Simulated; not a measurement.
**Property card for Pd**

Pd:
```xyz
1
Lattice="0.0000 1.9574 1.9574 1.9574 0.0000 1.9574 1.9574 1.9574 0.0000" Properties=species:S:1:pos:R:3 pbc="T T T"
Pd     0.0000     0.0000     0.0000
```
The run is spin-polarised; directions of the spins, atom by atom: ↑.

Space group Fm-3m (No. 225), fcc (Cu type); conventional cell a = b = c = 3.915 Å, α = β = γ = 90.00°.

Method: plane-wave PAW r²SCAN. The cell and atoms are relaxed at this level. Other levels are named where they apply.

Cell and energy:

| Quantity | Value |
|---|---|
| Volume per atom | 15.00 Å³ |
| Density | 11.78 g/cm³ |

Electronic structure:

| Property | Value |
|---|---|
| Electronic character | metallic (no gap) |
| Density of states at the Fermi level | 1.4 states/eV per atom (mean over ±0.08 eV) |

Magnetism:

| Item | Value |
|---|---|
| Magnetic order | ferromagnetic |
| Net moment | 0.40 μB per atom |

Mechanics:

| Property | Value |
|---|---|
| Bulk modulus (Birch–Murnaghan fit) | 182 GPa |
| Pressure derivative B′ | 5.5 |
| Elastic constants (relaxed ions, GPa) | C11 = 224, C12 = 160, C44 = 79.6 |
| Mechanical stability | stable (all eigenvalues of C positive) |
| Hill bulk and shear moduli | 182 and 55.1 GPa |
| Young's modulus | 150 GPa |
| Poisson's ratio | 0.36 |
| Debye temperature from the elastic constants | 294 K |

Measured values beside these (the calculation is for a static lattice, so differences also hold thermal and zero-point effects unless the basis says static lattice):

```tsv
quantity	measured	r²SCAN	basis and source
a (Å)	3.876	3.915	static lattice; 0 K; static lattice: zero-point anharmonic expansion removed; as given in Daniel Mejia-Rodriguez, S. B. Trickey, Physical review. B. (2018), arXiv:1807.09216
B₀ (GPa)	195	182	static lattice; 0 K; zero-point energy and finite temperature contributions removed; as given in Vázquez-Parga, Fernández-Martínez, Viñes, J. Chem. Theory Comput. (2023), doi:10.1021/acs.jctc.3c00612
C11 (GPa)	234	224	0 K or low temperature; 0 K; extrapolated to 0 K; zero-point effects included; as given in Cristiano Malica, Andrea Dal Corso, Journal of Physics Condensed Matter (2021), arXiv:2109.00459
C12 (GPa)	176	160	0 K or low temperature; 0 K; extrapolated to 0 K; zero-point effects included; as given in Cristiano Malica, Andrea Dal Corso, Journal of Physics Condensed Matter (2021), arXiv:2109.00459
C44 (GPa)	71.2	79.6	0 K or low temperature; 0 K; extrapolated to 0 K; zero-point effects included; as given in Cristiano Malica, Andrea Dal Corso, Journal of Physics Condensed Matter (2021), arXiv:2109.00459
```

The r²SCAN relaxation kept the symmetry of its start. The final state is ferromagnetic, the only order run, not a proven ground state. The cell computed holds one magnetic atom, so no antiferromagnetic order was within reach. Other orbital occupations within this spin state were not tried. As this level gives no gap, shear constants depend on the k-mesh and smearing (Fermi–Dirac, 0.1 eV here). Spin–orbit coupling is left out wherever it is not named.

Potentials: the earlier of the program's two PAW sets. The files were generated under PBE; for other functionals the program regenerates the frozen cores, and for LDA and PBEsol the local potential too.
